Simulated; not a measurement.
# C₄H₅F: a spread of methods and bases

Aim: run C₄H₅F under a spread of inputs, and see what each costs and gives.

Program: an electronic-structure code, Gaussian basis. Level of theory: the settings change from run to run. These are calculated values, not measurements.

## 1. The molecule

The structure was relaxed beforehand with PBE0-D4 in a triple-zeta def2 set.

SMILES `CC1=C(F)C1`, 10 atoms, charge 0, spin multiplicity 1.

Atoms are counted from 1 here; the program's logs count them from 0.

Bond lengths: C1–C2 1.466 Å, C1–H6 1.094 Å, C1–H7 1.094 Å, C1–H8 1.091 Å, C2–C3 1.280 Å, C2–C5 1.550 Å, C3–F4 1.313 Å, C3–C5 1.459 Å, C5–H9 1.093 Å, C5–H10 1.093 Å. Angles: C2–C1–H6 110.7°, C2–C1–H7 110.6°, C2–C1–H8 111.2°, H6–C1–H7 107.2°, H6–C1–H8 108.5°, H7–C1–H8 108.5°, C1–C2–C3 156.5°, C1–C2–C5 142.3°, C3–C2–C5 61.2°, C2–C3–F4 148.6°, C2–C3–C5 68.5°, F4–C3–C5 142.9°, C2–C5–C3 50.3°, C2–C5–H9 119.0°, C2–C5–H10 119.0°, C3–C5–H9 120.4°, C3–C5–H10 120.4°, H9–C5–H10 113.5°.

Geometry (Å):

```mol
C4H5F
  3D, bonds by distance, orders not assigned

 10 10  0  0  0  0  0  0  0  0999 V2000
   -1.4164   -0.4545   -0.1591 C   0  0
    0.0136   -0.1334   -0.1372 C   0  0
    1.2403   -0.2129   -0.4950 C   0  0
    2.1481   -0.7560   -1.2729 F   0  0
    1.0587    0.7598    0.5777 C   0  0
   -2.0093    0.4389   -0.3752 H   0  0
   -1.7423   -0.8304    0.8151 H   0  0
   -1.6393   -1.2097   -0.9143 H   0  0
    1.3528    0.5157    1.6019 H   0  0
    1.0769    1.8313    0.3621 H   0  0
  1  2  8  0
  2  3  8  0
  3  4  8  0
  3  5  8  0
  1  6  8  0
  1  7  8  0
  1  8  8  0
  5  9  8  0
  5 10  8  0
  2  5  8  0
M  END
```

## 2. PBE-QIDH/def2-TZVPD

This run has unrestricted orbitals, atoms shaken by 0.15 Å.

File in.yaml:

```yaml
crystal:
  periodic: [false, false, false]
  atoms:
    - {symbol: C, position_ang: [-1.444660, -0.411841, -0.119638]}
    - {symbol: C, position_ang: [0.120275, -0.009313, -0.346619]}
    - {symbol: C, position_ang: [1.303488, -0.293700, -0.595715]}
    - {symbol: F, position_ang: [1.967523, -0.851281, -1.331729]}
    - {symbol: C, position_ang: [1.201306, 0.719748, 0.558878]}
    - {symbol: H, position_ang: [-2.069930, 0.651773, -0.412280]}
    - {symbol: H, position_ang: [-1.572429, -0.824521, 0.797429]}
    - {symbol: H, position_ang: [-1.510807, -1.230670, -0.964554]}
    - {symbol: H, position_ang: [1.295315, 0.518001, 1.648975]}
    - {symbol: H, position_ang: [1.006824, 1.563320, 0.403633]}
basis:
  gaussian: {orbitals: def2-TZVPD}
magnetization: {spin_polarized: true, initial_magnetization: 0}
hamiltonian: {xc: {name: PBE-QIDH}}
output: {forces: true}
```

Command:

```
> dft run in.yaml --threads 2 --pin off --events-out ev --progress --plain --max-ram 4352MiB
```

The log of the run:

```text
Functional definition: PBE-QIDH
  name "PBE-QIDH"
  cite "Brémond, Sancho-García, Pérez-Jiménez & Adamo, J. Chem. Phys. 141, 031101 (2014) doi:10.1063/1.4890314"
  cite "Perdew, Burke & Ernzerhof, Phys. Rev. Lett. 77, 3865 (1996) doi:10.1103/PhysRevLett.77.3865"
  parameter a = 3^(-1/3)
  parameter c = 1/3
  exchange = (1 - a)*pbe_x + a*exact_x
  correlation = (1 - c)*pbe_c + c*(mp2_os + mp2_ss)
1567 factors; integrals over basis functions are off by at most 9.5e-4 eV
mean field evaluation 1: about -6920.4027 eV, gradient 2.9e1 eV
mean field evaluation 2: about -6920.4711 eV, gradient 2.9e1 eV
mean field evaluation 4: about -6924.3909 eV, gradient 4.1e0 eV
mean field evaluation 8: about -6924.4665 eV, gradient 2.1e-1 eV
mean field evaluation 16: about -6924.4667 eV, gradient 2.2e-4 eV
mean field -6924.46673356 eV, -254.4694588861 hartree, gradient 5.2e-6 eV, S^2 0.000000; 0 other end points of the search recorded, 0 dependent functions left out
5 core orbitals not correlated: weight in the atoms' cores, before any rotation towards them, 1.000 or more for the frozen orbitals, at most 0.000 for the correlated occupied ones
reference -6924.46674871 eV, -254.4694594428 hartree; 14, 14 occupied and 214, 214 virtual orbitals, 1567 factors
second order -27.06822715 eV of doubles, -0.00000000 eV of singles
the calculation of the forces begins
Total energy: -6933.48949109 eV, -254.8010391096 hartree
Atom 0 at    -1.444660    -0.411841    -0.119638 Å, force     2.640667     3.368835    -7.187414 eV/Å
Atom 1 at     0.120275    -0.009313    -0.346619 Å, force    -6.106887    -0.731146     3.866511 eV/Å
Atom 2 at     1.303488    -0.293700    -0.595715 Å, force    -5.746707     7.039099     7.875217 eV/Å
Atom 3 at     1.967523    -0.851281    -1.331729 Å, force     9.043597    -6.599490    -8.320155 eV/Å
Atom 4 at     1.201306     0.719748     0.558878 Å, force     1.175693   -12.881680     1.524711 eV/Å
Atom 5 at    -2.069930     0.651773    -0.412280 Å, force     1.471950    -3.650141     1.151086 eV/Å
Atom 6 at    -1.572429    -0.824521     0.797429 Å, force    -0.551930    -0.789877     2.798048 eV/Å
Atom 7 at    -1.510807    -1.230670    -0.964554 Å, force    -0.809391     1.749581     1.774574 eV/Å
Atom 8 at     1.295315     0.518001     1.648975 Å, force     0.163523    -0.684211    -0.974837 eV/Å
Atom 9 at     1.006824     1.563320     0.403633 Å, force    -1.280514    13.179030    -2.507742 eV/Å
Dipole moment:    -0.188859    -0.085530     0.034359 e Å
```

It took 44 s on 2 threads of Arm Neoverse V1, shared host; peak memory 1.2 GiB.

Largest force 13.949 eV/Å, dipole 1.01 D, ⟨S²⟩ 0.000.

## 3. B97/6-31G

File in.yaml:

```yaml
crystal:
  periodic: [false, false, false]
  atoms:
    - {symbol: C, position_ang: [-1.416412, -0.454528, -0.159066]}
    - {symbol: C, position_ang: [0.013586, -0.133370, -0.137229]}
    - {symbol: C, position_ang: [1.240254, -0.212932, -0.495048]}
    - {symbol: F, position_ang: [2.148088, -0.755963, -1.272892]}
    - {symbol: C, position_ang: [1.058736, 0.759811, 0.577739]}
    - {symbol: H, position_ang: [-2.009264, 0.438866, -0.375213]}
    - {symbol: H, position_ang: [-1.742261, -0.830359, 0.815078]}
    - {symbol: H, position_ang: [-1.639277, -1.209739, -0.914349]}
    - {symbol: H, position_ang: [1.352765, 0.515673, 1.601920]}
    - {symbol: H, position_ang: [1.076884, 1.831339, 0.362060]}
basis:
  gaussian: {orbitals: 6-31G}
hamiltonian: {xc: {name: B97}}
output: {forces: true}
```

Same command.

The log of the run:

```text
Functional definition: B97
  name "B97"
  cite "Becke, J. Chem. Phys. 107, 8554 (1997) doi:10.1063/1.475007"
  parameter cx = 0.1943
  parameter cx0 = 0.8094
  parameter cx1 = 0.5073
  parameter cx2 = 0.7481
  parameter css0 = 0.1737
  parameter css1 = 2.3487
  parameter css2 = -2.4868
  parameter cos0 = 0.9454
  parameter cos1 = 0.7471
  parameter cos2 = -4.5961
  exchange = spin_sum(e_x_unif_s*poly(b97_u_x, cx0, cx1, cx2)) + cx*exact_x
  correlation = spin_sum(e_c_pw_same_spin*poly(b97_u_same, css0, css1, css2))
      + integral(e_c_pw_opposite_spin*poly(b97_u_opposite, cos0, cos1, cos2))
743 factors; integrals over basis functions are off by at most 2.0e-4 eV
mean field evaluation 1: about -6934.6207 eV, gradient 4.3e1 eV
mean field evaluation 2: about -6932.3035 eV, gradient 5.2e1 eV
mean field evaluation 4: about -6939.1199 eV, gradient 1.9e0 eV
mean field evaluation 8: about -6939.3132 eV, gradient 1.7e-1 eV
mean field evaluation 16: about -6939.3133 eV, gradient 2.5e-5 eV
mean field -6939.31329123 eV, -255.0150598173 hartree, gradient 2.5e-5 eV, S^2 0.000000; 0 other end points of the search recorded, 0 dependent functions left out
the calculation of the forces begins
reference -6939.31330582 eV, -255.0150603534 hartree; 19, 19 occupied and 36, 36 virtual orbitals, 743 factors
Total energy: -6939.31330582 eV, -255.0150603534 hartree
Atom 0 at    -1.416412    -0.454528    -0.159066 Å, force    -0.134003    -0.057372    -0.030819 eV/Å
Atom 1 at     0.013586    -0.133370    -0.137229 Å, force    -1.515444    -0.289429     0.028051 eV/Å
Atom 2 at     1.240254    -0.212932    -0.495048 Å, force    -0.085447     0.295770     0.334335 eV/Å
Atom 3 at     2.148088    -0.755963    -1.272892 Å, force     1.619047    -1.043874    -1.468126 eV/Å
Atom 4 at     1.058736     0.759811     0.577739 Å, force     0.385083     1.026830     1.003482 eV/Å
Atom 5 at    -2.009264     0.438866    -0.375213 Å, force    -0.142142     0.131310    -0.047179 eV/Å
Atom 6 at    -1.742261    -0.830359     0.815078 Å, force    -0.097928    -0.082270     0.153172 eV/Å
Atom 7 at    -1.639277    -1.209739    -0.914349 Å, force    -0.096634    -0.130486    -0.116976 eV/Å
Atom 8 at     1.352765     0.515673     1.601920 Å, force     0.038975     0.052884     0.092527 eV/Å
Atom 9 at     1.076884     1.831339     0.362060 Å, force     0.028494     0.096637     0.051534 eV/Å
Dipole moment:    -0.361134     0.043456     0.126674 e Å
```

Run time: 3.2 s. Hardware: 2 threads of Arm Neoverse V1, shared host.

Largest force 2.422 eV/Å, dipole 1.85 D.

## 4. RPA/6-31G*

This run has charge +1, multiplicity 2, atoms shaken by 0.03 Å.

File in.yaml:

```yaml
crystal:
  periodic: [false, false, false]
  atoms:
    - {symbol: C, position_ang: [-1.423567, -0.431014, -0.162858]}
    - {symbol: C, position_ang: [0.032377, -0.106605, -0.134214]}
    - {symbol: C, position_ang: [1.254082, -0.206454, -0.524822]}
    - {symbol: F, position_ang: [2.162865, -0.767994, -1.293876]}
    - {symbol: C, position_ang: [1.013236, 0.724096, 0.574341]}
    - {symbol: H, position_ang: [-2.023065, 0.454438, -0.362940]}
    - {symbol: H, position_ang: [-1.738503, -0.863350, 0.828641]}
    - {symbol: H, position_ang: [-1.629995, -1.257693, -0.918149]}
    - {symbol: H, position_ang: [1.383698, 0.595508, 1.605399]}
    - {symbol: H, position_ang: [1.073801, 1.830987, 0.338292]}
basis:
  gaussian: {orbitals: "6-31G*"}
total_charge: 1
magnetization: {spin_polarized: true, initial_magnetization: 1}
hamiltonian: {xc: {name: PBE}}
correlation: {method: rpa}
```

The command is unchanged.

The log of the run:

```text
Functional definition: PBE
  name "PBE"
  cite "Perdew, Burke & Ernzerhof, Phys. Rev. Lett. 77, 3865 (1996) doi:10.1103/PhysRevLett.77.3865"
  parent pbe
  parameter kappa = 0.804
  parameter beta = 0.06672455060314922
  exchange = pbe_x(kappa = kappa, mu = beta*pi^2/3)
  correlation = pbe_c(beta = beta)
862 factors; integrals over basis functions are off by at most 6.6e-4 eV
mean field evaluation 1: about -6916.0691 eV, gradient 4.8e1 eV
mean field evaluation 2: about -6916.0552 eV, gradient 4.8e1 eV
mean field evaluation 4: about -6926.0146 eV, gradient 1.0e1 eV
mean field evaluation 8: about -6926.4638 eV, gradient 6.5e-1 eV
mean field evaluation 16: about -6926.4654 eV, gradient 1.1e-4 eV
mean field -6926.46536465 eV, -254.5429072242 hartree, gradient 3.7e-6 eV, S^2 0.751927; 1 other end points of the search recorded, 0 dependent functions left out
5 core orbitals not correlated: weight in the atoms' cores, before any rotation towards them, 1.000 or more for the frozen orbitals, at most 0.000 for the correlated occupied ones
reference -6893.88342576 eV, -253.3455430547 hartree; 14, 13 occupied and 66, 67 virtual orbitals, 862 factors
Total energy: -6922.40867072 eV, -254.3938264718 hartree
```

Wall time 2.9 s (2 threads of Arm Neoverse V1, shared host).

⟨S²⟩ 0.752.

## 5. r2SCAN/aug-cc-pVDZ

Set apart from the defaults: multiplicity 3, restricted open-shell orbitals.

File in.yaml:

```yaml
crystal:
  periodic: [false, false, false]
  atoms:
    - {symbol: C, position_ang: [-1.416412, -0.454528, -0.159066]}
    - {symbol: C, position_ang: [0.013586, -0.133370, -0.137229]}
    - {symbol: C, position_ang: [1.240254, -0.212932, -0.495048]}
    - {symbol: F, position_ang: [2.148088, -0.755963, -1.272892]}
    - {symbol: C, position_ang: [1.058736, 0.759811, 0.577739]}
    - {symbol: H, position_ang: [-2.009264, 0.438866, -0.375213]}
    - {symbol: H, position_ang: [-1.742261, -0.830359, 0.815078]}
    - {symbol: H, position_ang: [-1.639277, -1.209739, -0.914349]}
    - {symbol: H, position_ang: [1.352765, 0.515673, 1.601920]}
    - {symbol: H, position_ang: [1.076884, 1.831339, 0.362060]}
basis:
  gaussian: {orbitals: aug-cc-pVDZ}
magnetization: {spin_polarized: false, initial_magnetization: 2}
hamiltonian: {xc: {name: r2SCAN}}
output: {forces: true}
```

The command is unchanged.

The log of the run:

```text
Functional definition: r2SCAN
  name "r2SCAN"
  cite "Furness, Kaplan, Ning, Perdew & Sun, J. Phys. Chem. Lett. 11, 8208 (2020) doi:10.1021/acs.jpclett.0c02405"
  cite "Furness, Kaplan, Ning, Perdew & Sun, J. Phys. Chem. Lett. 11, 9248 (2020) doi:10.1021/acs.jpclett.0c03077"
  parent r2scan
  parameter k0 = 0.174
  parameter k1 = 0.065
  parameter a1 = 4.9479
  exchange = r2scan_x(k0 = k0, k1 = k1, a1 = a1)
  correlation = r2scan_c
1424 factors; their error is unknown
mean field evaluation 1: about -6923.1907 eV, gradient 6.8e1 eV
mean field evaluation 2: about -6898.6483 eV, gradient 1.1e2 eV
mean field evaluation 4: about -6933.4627 eV, gradient 2.3e1 eV
mean field evaluation 8: about -6934.6481 eV, gradient 1.2e1 eV
mean field evaluation 16: about -6935.9803 eV, gradient 3.4e-1 eV
mean field evaluation 32: about -6935.0295 eV, gradient 2.0e-1 eV
mean field evaluation 64: about -6936.0314 eV, gradient 2.5e-2 eV
mean field -6935.98051981 eV, -254.8925827264 hartree, gradient 1.5e-5 eV, S^2 2.000000; 6 other end points of the search recorded, 0 dependent functions left out
the calculation of the forces begins
reference -6935.98057956 eV, -254.8925849225 hartree; 20, 18 occupied and 140, 142 virtual orbitals, 1424 factors
Total energy: -6935.98057956 eV, -254.8925849225 hartree
Atom 0 at    -1.416412    -0.454528    -0.159066 Å, force     0.871517     0.163403    -0.021883 eV/Å
Atom 1 at     0.013586    -0.133370    -0.137229 Å, force   -11.065040     0.959418     3.485043 eV/Å
Atom 2 at     1.240254    -0.212932    -0.495048 Å, force    10.658322     0.760699    -1.584677 eV/Å
Atom 3 at     2.148088    -0.755963    -1.272892 Å, force     0.851816    -0.760250    -0.987946 eV/Å
Atom 4 at     1.058736     0.759811     0.577739 Å, force    -0.119006    -1.114332    -1.153350 eV/Å
Atom 5 at    -2.009264     0.438866    -0.375213 Å, force    -0.514785     0.312032    -0.068774 eV/Å
Atom 6 at    -1.742261    -0.830359     0.815078 Å, force    -0.411748    -0.194324     0.404935 eV/Å
Atom 7 at    -1.639277    -1.209739    -0.914349 Å, force    -0.038265    -0.173417    -0.175532 eV/Å
Atom 8 at     1.352765     0.515673     1.601920 Å, force    -0.075433    -0.172257     0.235630 eV/Å
Atom 9 at     1.076884     1.831339     0.362060 Å, force    -0.157378     0.219028    -0.133446 eV/Å
Dipole moment:    -0.220356     0.118151     0.174568 e Å
```

Wall time 30 s (2 threads of Arm Neoverse V1, shared host); peak memory 0.53 GiB.

Largest force 11.640 eV/Å, dipole 1.46 D.

## 6. wB97/6-31G*

This run has coordinates scaled by 0.92, high accuracy.

File in.yaml:

```yaml
crystal:
  periodic: [false, false, false]
  atoms:
    - {symbol: C, position_ang: [-1.303099, -0.418165, -0.146340]}
    - {symbol: C, position_ang: [0.012499, -0.122700, -0.126251]}
    - {symbol: C, position_ang: [1.141033, -0.195898, -0.455444]}
    - {symbol: F, position_ang: [1.976241, -0.695486, -1.171061]}
    - {symbol: C, position_ang: [0.974037, 0.699026, 0.531520]}
    - {symbol: H, position_ang: [-1.848523, 0.403757, -0.345196]}
    - {symbol: H, position_ang: [-1.602880, -0.763930, 0.749871]}
    - {symbol: H, position_ang: [-1.508135, -1.112960, -0.841201]}
    - {symbol: H, position_ang: [1.244544, 0.474420, 1.473767]}
    - {symbol: H, position_ang: [0.990733, 1.684832, 0.333095]}
basis:
  gaussian: {orbitals: "6-31G*"}
hamiltonian: {xc: {name: wB97}}
accuracy: high
output: {forces: true}
```

Launched as before.

The log of the run:

```text
Functional definition: wB97
  name "wB97"
  cite "Chai & Head-Gordon, J. Chem. Phys. 128, 084106 (2008) doi:10.1063/1.2834918"
  cite "Becke, J. Chem. Phys. 107, 8554 (1997) doi:10.1063/1.475007"
  parameter omega = 0.4/bohr
  parameter cx1 = 1.13116
  parameter cx2 = -2.74915
  parameter cx3 = 12.0900
  parameter cx4 = -5.71642
  parameter css1 = -2.55352
  parameter css2 = 11.8926
  parameter css3 = -26.9452
  parameter css4 = 17.0927
  parameter cos1 = 3.99051
  parameter cos2 = -17.0066
  parameter cos3 = 1.07292
  parameter cos4 = 8.88211
  # The coefficients of nought are those of the uniform gas.
  exchange = spin_sum(e_x_unif_sr(omega)*poly(b97_u_x, 1, cx1, cx2, cx3, cx4)) + exact_x_lr(omega)
  correlation = spin_sum(e_c_pw_same_spin*poly(b97_u_same, 1, css1, css2, css3, css4))
      + integral(e_c_pw_opposite_spin*poly(b97_u_opposite, 1, cos1, cos2, cos3, cos4))
1941 factors; integrals over basis functions are off by at most 3.4e-9 eV
467 factors; integrals over basis functions are off by at most 2.5e-9 eV
mean field evaluation 1: about -6936.8446 eV, gradient 3.6e1 eV
mean field evaluation 2: about -6938.6032 eV, gradient 2.1e1 eV
mean field evaluation 4: about -6939.5140 eV, gradient 1.6e0 eV
mean field evaluation 8: about -6939.5197 eV, gradient 1.0e-1 eV
mean field evaluation 16: about -6939.5197 eV, gradient 7.8e-6 eV
mean field -6939.51967929 eV, -255.0226444385 hartree, gradient 9.3e-8 eV, S^2 0.000000; 0 other end points of the search recorded, 0 dependent functions left out
the calculation of the forces begins
reference -6939.51967869 eV, -255.0226444163 hartree; 19, 19 occupied and 66, 66 virtual orbitals, 1941 factors
Total energy: -6939.51967869 eV, -255.0226444163 hartree
Atom 0 at    -1.303099    -0.418165    -0.146340 Å, force    -1.815371    -0.357745     0.024856 eV/Å
Atom 1 at     0.012499    -0.122700    -0.126251 Å, force    -6.171950    -0.079220     1.286527 eV/Å
Atom 2 at     1.141033    -0.195898    -0.455444 Å, force     4.928542    -1.193116    -2.364981 eV/Å
Atom 3 at     1.976241    -0.695486    -1.171061 Å, force     6.086922    -3.462214    -5.027461 eV/Å
Atom 4 at     0.974037     0.699026     0.531520 Å, force     0.476184     2.623454     2.677479 eV/Å
Atom 5 at    -1.848523     0.403757    -0.345196 Å, force    -2.385813     3.260351    -0.792480 eV/Å
Atom 6 at    -1.602880    -0.763930     0.749871 Å, force    -1.400822    -1.423354     3.599979 eV/Å
Atom 7 at    -1.508135    -1.112960    -0.841201 Å, force    -1.022114    -2.865556    -2.825503 eV/Å
Atom 8 at     1.244544     0.474420     1.473767 Å, force     1.178573    -0.757368     4.072295 eV/Å
Atom 9 at     0.990733     1.684832     0.333095 Å, force     0.125848     4.254769    -0.650713 eV/Å
Dipole moment:    -0.206488    -0.029432     0.014870 e Å
```

Run time: 15 s. Hardware: 2 threads of Arm Neoverse V1, shared host.

Largest force 8.620 eV/Å, dipole 1.00 D.

## 7. revPBE/aug-cc-pVTZ

This run has D4 dispersion.

File in.yaml:

```yaml
crystal:
  periodic: [false, false, false]
  atoms:
    - {symbol: C, position_ang: [-1.416412, -0.454528, -0.159066]}
    - {symbol: C, position_ang: [0.013586, -0.133370, -0.137229]}
    - {symbol: C, position_ang: [1.240254, -0.212932, -0.495048]}
    - {symbol: F, position_ang: [2.148088, -0.755963, -1.272892]}
    - {symbol: C, position_ang: [1.058736, 0.759811, 0.577739]}
    - {symbol: H, position_ang: [-2.009264, 0.438866, -0.375213]}
    - {symbol: H, position_ang: [-1.742261, -0.830359, 0.815078]}
    - {symbol: H, position_ang: [-1.639277, -1.209739, -0.914349]}
    - {symbol: H, position_ang: [1.352765, 0.515673, 1.601920]}
    - {symbol: H, position_ang: [1.076884, 1.831339, 0.362060]}
basis:
  gaussian: {orbitals: aug-cc-pVTZ}
hamiltonian: {xc: {name: revPBE}, dispersion: d4}
```

Launched as before.

The log of the run:

```text
Functional definition: revPBE
  name "revPBE"
  cite "Zhang & Yang, Phys. Rev. Lett. 80, 890 (1998) doi:10.1103/PhysRevLett.80.890"
  cite "Perdew, Burke & Ernzerhof, Phys. Rev. Lett. 77, 3865 (1996) doi:10.1103/PhysRevLett.77.3865"
  parameter kappa = 1.245
  parameter beta = 0.06672455060314922
  exchange = pbe_x(kappa = kappa, mu = beta*pi^2/3)
  correlation = pbe_c(beta = beta)
1314 factors; their error is unknown
mean field evaluation 1: about -6929.1363 eV, gradient 8.0e1 eV
mean field evaluation 2: about -6889.4328 eV, gradient 1.4e2 eV
mean field evaluation 4: about -6943.4922 eV, gradient 2.0e1 eV
mean field evaluation 8: about -6944.2835 eV, gradient 1.9e-1 eV
mean field evaluation 16: about -6944.2440 eV, gradient 2.3e-4 eV
mean field -6944.24402018 eV, -255.1962607639 hartree, gradient 3.9e-5 eV, S^2 0.000000; 0 other end points of the search recorded, 0 dependent functions left out
reference -6944.24410746 eV, -255.1962639713 hartree; 19, 19 occupied and 326, 326 virtual orbitals, 1314 factors
Total energy: -6944.80132700 eV, -255.2167414120 hartree
```

Wall time 6.5 s (2 threads of Arm Neoverse V1, shared host); peak memory 0.49 GiB.

[end of part 1 of 2]
